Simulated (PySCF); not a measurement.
# C4H10: core binding energies at several levels of theory

How much do the core binding energies of C4H10 (`CC(C)C`) depend on the level of theory, and what does each level cost?

The runs use PySCF 2.14.0, with density-fitted response routines of our own; the level of theory stands in each step. All values are computed, except where a source is named. Atoms count from 0, in the outputs and in this text.

**The experiment to reproduce.**

From Wang, Chong, Molecules 2025, 30, 2887 (The role of exchange energy in modeling core-electron binding energies of strongly polar bonds), for the gas: C1s binding energy of C0 290.39 eV; C1s binding energy of C1 290.63 eV.

The runs below are set against these values where they give the same quantity.

**1. The molecule as given**

14 atoms, charge 0, multiplicity 1; geometry from: GFN2-xTB. The atoms were then displaced at random by about 0.01 Å, so the start is not that level's minimum.

Bonds of the start (Å): C0–C1 1.50, C1–C2 1.52, C1–C3 1.49, C0–H4 1.08, C0–H5 1.09, C0–H6 1.11, C1–H7 1.10, C2–H8 1.11, C2–H9 1.07, C2–H10 1.10, C3–H11 1.09, C3–H12 1.14, C3–H13 1.08.

**2. Geometry optimisation at PBE0-D3(BJ)/def2-SVP**

What the job is given:

```
{"job": {"xc": "PBE0", "basis": "def2-SVP", "d3": "d3bj", "grid": 1, "shake": 0.01, "kind": "geom"}, "charge": 0, "multiplicity": 1}
C     -0.014100     1.338720    -0.629760
C      0.024300     0.117590     0.249030
C      1.240020    -0.716540    -0.100360
C     -1.207050    -0.707880     0.091630
H      0.857200     1.964180    -0.520660
H     -0.116900     1.082400    -1.683110
H     -0.890240     1.970530    -0.379300
H      0.123790     0.448670     1.291130
H      2.167390    -0.125530     0.057290
H      1.209480    -1.051980    -1.115800
H      1.311460    -1.593120     0.559430
H     -1.200410    -1.585820     0.745140
H     -2.146410    -0.114530     0.350250
H     -1.365680    -1.041770    -0.927660
```

The run is started by

```sh
> OMP_NUM_THREADS=1 python probes_run.py task.json out
```

The driver reads the jobs from task.json and runs them one after another.

The log of the run:

```text
step   0  E = -158.14397581  max force = 0.039306
step   1  E = -158.14744755  max force = 0.006181
step   2  E = -158.14783053  max force = 0.001920
step   3  E = -158.14799085  max force = 0.001034
step   4  E = -158.14810524  max force = 0.002007
step   5  E = -158.14820074  max force = 0.001818
step   6  E = -158.14822810  max force = 0.000609
step   7  E = -158.14823327  max force = 0.000078
optimisation converged
```

Run time: 25 s. Hardware: 1 thread of Arm Neoverse V2, shared host; peak memory 0.44 GiB.

Along the way:

| step | energy from step 0 (eV) | largest force component (eV/Å) |
| --- | --- | --- |
| 0 | 0.0000 | 2.0212 |
| 1 | -0.0945 | 0.3178 |
| 2 | -0.1049 | 0.0987 |
| 3 | -0.1093 | 0.0532 |
| 4 | -0.1124 | 0.1032 |
| 5 | -0.1150 | 0.0935 |
| 6 | -0.1157 | 0.0313 |
| 7 | -0.1159 | 0.0040 |

Close pairs (by a distance rule), those that changed most:

| bond | before (Å) | after (Å) | change (Å) |
| --- | --- | --- | --- |
| C3–H12 | 1.141 | 1.101 | -0.039 |
| C1–C3 | 1.491 | 1.525 | +0.034 |
| C2–H9 | 1.070 | 1.103 | +0.033 |
| C0–H4 | 1.078 | 1.101 | +0.023 |
| C0–C1 | 1.505 | 1.525 | +0.020 |
| C3–H13 | 1.084 | 1.103 | +0.019 |
| C0–H5 | 1.089 | 1.103 | +0.014 |
| C1–C2 | 1.515 | 1.525 | +0.010 |

The next job starts from the end point, and lists it.

| at the end point | value |
| --- | --- |
| point group (found at 0.08 Å tolerance) | C3v |
| rotational constants (GHz, main isotopes) | 7.809, 7.808, 4.527 |
| dipole moment (D) | 0.09 |

**3. Core holes by ΔSCF: SCAN, X2C**

What the job is given:

```
{"job": {"kind": "xps"}, "charge": 0, "multiplicity": 1}
C     -0.042937     1.382498    -0.586552
C      0.059831     0.104316     0.238463
C      1.250104    -0.741004    -0.202051
C     -1.236477    -0.696131     0.178107
H      0.874872     1.986599    -0.510903
H     -0.199773     1.148027    -1.653120
H     -0.886489     2.009390    -0.257277
H      0.226407     0.396180     1.292098
H      2.192627    -0.174695    -0.139990
H      1.129041    -1.071805    -1.247595
H      1.357955    -1.642816     0.420928
H     -1.180857    -1.602618     0.801092
H     -2.095251    -0.100886     0.526123
H     -1.450917    -1.016081    -0.855804
```

Method: delta-SCF UKS SCAN, pcX-2 on the ionised atom, pcseg-1 elsewhere, spin-free X2C.

The log of the run:

```text
ground state, core basis on atom 0 (C), 137 functions
  cycle   1  E = -158.33144602  |g| = 5.23e-01
  cycle   2  E = -158.26649762  |g| = 7.11e-01
  cycle   3  E = -158.40788626  |g| = 5.23e-02
  cycle   4  E = -158.40838524  |g| = 2.58e-02
  cycle   5  E = -158.40854787  |g| = 5.32e-03
  cycle   6  E = -158.40855302  |g| = 1.18e-03
  cycle   7  E = -158.40855446  |g| = 2.84e-04
  E(ground) = -158.41604764 Eh
hole in C 1s of atom 0
  cycle   1  E = -147.17939160  |g| = 1.50e+00
  cycle   2  E = -146.63394150  |g| = 1.74e+00
  cycle   3  E = -147.70073215  |g| = 3.04e-01
  cycle   4  E = -147.73448899  |g| = 7.18e-02
  cycle   5  E = -147.73631281  |g| = 3.17e-02
  cycle   6  E = -147.73679291  |g| = 6.03e-03
  cycle   7  E = -147.73681615  |g| = 2.31e-03
  cycle   8  E = -147.73682043  |g| = 9.97e-04
  cycle   9  E = -147.73682135  |g| = 6.75e-04
  cycle  10  E = -147.73682175  |g| = 1.59e-04
  E(ion) = -147.74370398 Eh   <S^2> = 0.7681   hole on atom = 1.000   binding energy = 290.409 eV
ground state, core basis on atom 1 (C), 137 functions
  cycle   1  E = -158.41054989  |g| = 5.91e-02
  cycle   2  E = -158.41050426  |g| = 2.43e-02
  cycle   3  E = -158.41055897  |g| = 1.95e-02
  cycle   4  E = -158.41065474  |g| = 9.37e-04
  cycle   5  E = -158.41065416  |g| = 2.60e-04
  E(ground) = -158.41784183 Eh
hole in C 1s of atom 1
  cycle   1  E = -147.16470421  |g| = 1.52e+00
  cycle   2  E = -146.37757675  |g| = 1.93e+00
  cycle   3  E = -147.68656726  |g| = 3.39e-01
  cycle   4  E = -147.73094615  |g| = 7.32e-02
  cycle   5  E = -147.73261798  |g| = 2.53e-02
  cycle   6  E = -147.73294394  |g| = 9.25e-03
  cycle   7  E = -147.73299866  |g| = 2.61e-03
  cycle   8  E = -147.73300583  |g| = 1.30e-03
  cycle   9  E = -147.73300828  |g| = 3.97e-04
  E(ion) = -147.73986034 Eh   <S^2> = 0.7711   hole on atom = 1.000   binding energy = 290.563 eV
```

Run time: 12 s. Hardware: 1 thread of Arm Neoverse V2, shared host; peak memory 0.47 GiB.

Binding energies by hole, beside the orbital energy of the ground state; the difference holds orbital relaxation and, for a density functional, its self-interaction error:

| hole | stands for | environment | ΔSCF (eV) | −ε (eV) | ⟨S²⟩ | measured (eV) |
| --- | --- | --- | --- | --- | --- | --- |
| C1s on C0 | C0, C2, C3 | methyl carbon | 290.41 | 273.2 | 0.768 | 290.39 |
| C1s on C1 | C1 | sp3 CH | 290.56 | 273.7 | 0.771 | 290.63 |

Measured: gas; Wang, Chong, Molecules 2025, 30, 2887 (The role of exchange energy in modeling core-electron binding energies of strongly polar bonds).

Each hole run stands for the others of its class of like atoms.

**4. Core-electron binding energies: r2SCAN, X2C**

The job, as its differences from that of step 3:

```diff
@@ -1,2 +1,2 @@
-{"job": {"kind": "xps"}, "charge": 0, "multiplicity": 1}
+{"job": {"kind": "xps", "xc": "r2SCAN"}, "charge": 0, "multiplicity": 1}
 C     -0.042937     1.382498    -0.586552
```

With the program's defaults for keys left out, this is: delta-SCF UKS r2SCAN, pcX-2 on the ionised atom, pcseg-1 elsewhere, spin-free X2C.

The log of the run:

```text
ground state, core basis on atom 0 (C), 137 functions
  cycle   1  E = -158.32599902  |g| = 4.71e-01
  cycle   2  E = -158.27096941  |g| = 6.56e-01
  cycle   3  E = -158.38858680  |g| = 4.45e-02
  cycle   4  E = -158.38896182  |g| = 2.05e-02
  cycle   5  E = -158.38905955  |g| = 3.61e-03
  cycle   6  E = -158.38906343  |g| = 7.32e-04
  cycle   7  E = -158.38906354  |g| = 1.45e-04
  E(ground) = -158.38960389 Eh
hole in C 1s of atom 0
  cycle   1  E = -147.16807020  |g| = 1.50e+00
  cycle   2  E = -146.60790220  |g| = 1.74e+00
  cycle   3  E = -147.68198987  |g| = 2.92e-01
  cycle   4  E = -147.71514260  |g| = 7.28e-02
  cycle   5  E = -147.71742106  |g| = 2.72e-02
  cycle   6  E = -147.71778864  |g| = 4.54e-03
  cycle   7  E = -147.71780216  |g| = 1.55e-03
  cycle   8  E = -147.71780459  |g| = 6.77e-04
  cycle   9  E = -147.71780542  |g| = 3.36e-04
  E(ion) = -147.71837601 Eh   <S^2> = 0.7653   hole on atom = 1.000   binding energy = 290.379 eV
ground state, core basis on atom 1 (C), 137 functions
  cycle   1  E = -158.39090710  |g| = 6.28e-02
  cycle   2  E = -158.39082122  |g| = 2.69e-02
  cycle   3  E = -158.39083592  |g| = 2.56e-02
  cycle   4  E = -158.39099358  |g| = 1.14e-03
  cycle   5  E = -158.39099424  |g| = 2.31e-04
  E(ground) = -158.39138622 Eh
hole in C 1s of atom 1
  cycle   1  E = -147.15329105  |g| = 1.52e+00
  cycle   2  E = -146.34774854  |g| = 1.93e+00
  cycle   3  E = -147.66746365  |g| = 3.27e-01
  cycle   4  E = -147.71083437  |g| = 6.41e-02
  cycle   5  E = -147.71247836  |g| = 1.98e-02
  cycle   6  E = -147.71268068  |g| = 5.36e-03
  cycle   7  E = -147.71269895  |g| = 1.59e-03
  cycle   8  E = -147.71270244  |g| = 7.11e-04
  cycle   9  E = -147.71270292  |g| = 1.72e-04
  E(ion) = -147.71313096 Eh   <S^2> = 0.7666   hole on atom = 1.000   binding energy = 290.570 eV
```

Wall time 12 s (1 thread of Arm Neoverse V2, shared host); peak memory 0.46 GiB.

The holes in one table. −ε is the ground-state orbital energy:

| hole | stands for | environment | ΔSCF (eV) | −ε (eV) | ⟨S²⟩ | measured (eV) |
| --- | --- | --- | --- | --- | --- | --- |
| C1s on C0 | C0, C2, C3 | methyl carbon | 290.38 | 272.8 | 0.765 | 290.39 |
| C1s on C1 | C1 | sp3 CH | 290.57 | 273.2 | 0.767 | 290.63 |

Measured: gas; Wang, Chong, Molecules 2025, 30, 2887 (The role of exchange energy in modeling core-electron binding energies of strongly polar bonds).

Each hole run stands for the others of its class of like atoms.

**5. Core holes by ΔSCF: B3LYP, X2C**

The job, as its differences from that of step 4:

```diff
@@ -1,2 +1,2 @@
-{"job": {"kind": "xps", "xc": "r2SCAN"}, "charge": 0, "multiplicity": 1}
+{"job": {"kind": "xps", "xc": "B3LYP"}, "charge": 0, "multiplicity": 1}
 C     -0.042937     1.382498    -0.586552
```

Method: delta-SCF UKS B3LYP, pcX-2 on the ionised atom, pcseg-1 elsewhere, spin-free X2C.

The log of the run:

```text
ground state, core basis on atom 0 (C), 137 functions
  cycle   1  E = -158.45934246  |g| = 4.21e-01
  cycle   2  E = -158.43297599  |g| = 5.30e-01
  cycle   3  E = -158.50877017  |g| = 3.12e-02
  cycle   4  E = -158.50891381  |g| = 1.91e-02
  cycle   5  E = -158.50899724  |g| = 2.82e-03
  cycle   6  E = -158.50899992  |g| = 4.19e-04
  E(ground) = -158.50907324 Eh
hole in C 1s of atom 0
  cycle   1  E = -147.28236227  |g| = 1.51e+00
  cycle   2  E = -146.85047741  |g| = 1.67e+00
  cycle   3  E = -147.80710831  |g| = 2.49e-01
  cycle   4  E = -147.83090300  |g| = 5.02e-02
  cycle   5  E = -147.83195832  |g| = 1.90e-02
  cycle   6  E = -147.83214519  |g| = 2.66e-03
  cycle   7  E = -147.83215074  |g| = 1.10e-03
  cycle   8  E = -147.83215227  |g| = 5.38e-04
  cycle   9  E = -147.83215223  |g| = 2.39e-04
  E(ion) = -147.83223828 Eh   <S^2> = 0.7599   hole on atom = 1.000   binding energy = 290.531 eV
ground state, core basis on atom 1 (C), 137 functions
  cycle   1  E = -158.51012634  |g| = 4.27e-02
  cycle   2  E = -158.51009297  |g| = 1.92e-02
  cycle   3  E = -158.51012331  |g| = 1.53e-02
  cycle   4  E = -158.51018036  |g| = 4.68e-04
  cycle   5  E = -158.51018011  |g| = 1.31e-04
  E(ground) = -158.50997491 Eh
hole in C 1s of atom 1
  cycle   1  E = -147.26866404  |g| = 1.52e+00
  cycle   2  E = -146.63806111  |g| = 1.84e+00
  cycle   3  E = -147.79773653  |g| = 2.76e-01
  cycle   4  E = -147.82753063  |g| = 5.44e-02
  cycle   5  E = -147.82863466  |g| = 1.91e-02
  cycle   6  E = -147.82882766  |g| = 2.93e-03
  cycle   7  E = -147.82883462  |g| = 1.04e-03
  cycle   8  E = -147.82883589  |g| = 3.55e-04
  E(ion) = -147.82877023 Eh   <S^2> = 0.7601   hole on atom = 1.000   binding energy = 290.650 eV
```

Run time: 11 s. Hardware: 1 thread of Arm Neoverse V2, shared host; peak memory 0.54 GiB.

The holes in one table. −ε is the ground-state orbital energy:

| hole | stands for | environment | ΔSCF (eV) | −ε (eV) | ⟨S²⟩ | measured (eV) |
| --- | --- | --- | --- | --- | --- | --- |
| C1s on C0 | C0, C2, C3 | methyl carbon | 290.53 | 276.6 | 0.760 | 290.39 |
| C1s on C1 | C1 | sp3 CH | 290.65 | 277.0 | 0.760 | 290.63 |

Measured: gas; Wang, Chong, Molecules 2025, 30, 2887 (The role of exchange energy in modeling core-electron binding energies of strongly polar bonds).

Each hole run stands for the others of its class of like atoms.

**6. Core-electron binding energies: PBE0, X2C**

The job, as its differences from that of step 5:

```diff
@@ -1,2 +1,2 @@
-{"job": {"kind": "xps", "xc": "B3LYP"}, "charge": 0, "multiplicity": 1}
+{"job": {"kind": "xps", "xc": "PBE0"}, "charge": 0, "multiplicity": 1}
 C     -0.042937     1.382498    -0.586552
```

With the program's defaults for keys left out, this is: delta-SCF UKS PBE0, pcX-2 on the ionised atom, pcseg-1 elsewhere, spin-free X2C.

The log of the run:

```text
ground state, core basis on atom 0 (C), 137 functions
  cycle   1  E = -158.26076803  |g| = 3.63e-01
  cycle   2  E = -158.25118868  |g| = 4.17e-01
  cycle   3  E = -158.29762748  |g| = 2.51e-02
  cycle   4  E = -158.29771813  |g| = 1.57e-02
  cycle   5  E = -158.29777530  |g| = 2.04e-03
  cycle   6  E = -158.29777639  |g| = 3.37e-04
  E(ground) = -158.29780653 Eh
hole in C 1s of atom 0
  cycle   1  E = -147.09323935  |g| = 1.51e+00
  cycle   2  E = -146.78747843  |g| = 1.55e+00
  cycle   3  E = -147.61910740  |g| = 2.38e-01
  cycle   4  E = -147.64119982  |g| = 4.44e-02
  cycle   5  E = -147.64204665  |g| = 1.59e-02
  cycle   6  E = -147.64217945  |g| = 2.76e-03
  cycle   7  E = -147.64218782  |g| = 1.19e-03
  cycle   8  E = -147.64218964  |g| = 4.98e-04
  E(ion) = -147.64223854 Eh   <S^2> = 0.7628   hole on atom = 1.000   binding energy = 289.953 eV
ground state, core basis on atom 1 (C), 137 functions
  cycle   1  E = -158.29994370  |g| = 5.88e-02
  cycle   2  E = -158.29992650  |g| = 1.77e-02
  cycle   3  E = -158.29993244  |g| = 1.68e-02
  cycle   4  E = -158.30000094  |g| = 5.36e-04
  cycle   5  E = -158.30000066  |g| = 1.26e-04
  E(ground) = -158.29980005 Eh
hole in C 1s of atom 1
  cycle   1  E = -147.07861804  |g| = 1.52e+00
  cycle   2  E = -146.58820995  |g| = 1.72e+00
  cycle   3  E = -147.60745101  |g| = 2.67e-01
  cycle   4  E = -147.63606064  |g| = 4.70e-02
  cycle   5  E = -147.63691897  |g| = 1.52e-02
  cycle   6  E = -147.63704373  |g| = 3.04e-03
  cycle   7  E = -147.63705284  |g| = 1.18e-03
  cycle   8  E = -147.63705426  |g| = 3.75e-04
  E(ion) = -147.63700018 Eh   <S^2> = 0.7635   hole on atom = 1.000   binding energy = 290.150 eV
```

Wall time 9.9 s (1 thread of Arm Neoverse V2, shared host); peak memory 0.54 GiB.

Binding energies by hole, beside the orbital energy of the ground state; the difference holds orbital relaxation and, for a density functional, its self-interaction error:

| hole | stands for | environment | ΔSCF (eV) | −ε (eV) | ⟨S²⟩ | measured (eV) |
| --- | --- | --- | --- | --- | --- | --- |
| C1s on C0 | C0, C2, C3 | methyl carbon | 289.95 | 277.9 | 0.763 | 290.39 |
| C1s on C1 | C1 | sp3 CH | 290.15 | 278.4 | 0.763 | 290.63 |

Measured: gas; Wang, Chong, Molecules 2025, 30, 2887 (The role of exchange energy in modeling core-electron binding energies of strongly polar bonds).

Each hole run stands for the others of its class of like atoms.

(Part 1 of 3 ends here.)
